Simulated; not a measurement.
We consider chalcopyrite CdSnP2, described by PBE+SOC (plane waves, PAW).

Settings: plane-wave cutoff 520 eV, 8×8×8 k mesh, Fermi–Dirac smearing 0.01 eV, PAW data made under PBE.

The cell is scaled about its equilibrium volume (c/a stays at 1.960):

Shape and atoms are relaxed at each volume.

```tsv
V (Å³/atom)	P (GPa)	direct gap at Γ (eV)
25.121	2.55	0.431
25.644	1.19	0.338
26.168	-0.02	0.248
26.691	-1.10	0.161
27.215	-2.06	0.076
```

A straight line through the gaps at Γ against ln V gives a volume deformation potential dE_g(Γ)/d ln V of -4.4 eV: the gap at Γ widens under compression.

Measured, for comparison: band gap 1.17 eV (temperature not stated, no zero-point or thermal correction, direct or pseudo-direct at Γ; as tabulated in Ghosh et al. (2024), arXiv:2401.16805).

Note: the relaxation could not lower the start's symmetry, so the cell can be a saddle point above a distorted one; the bulk modulus comes from volumes at which shape and atoms were relaxed.
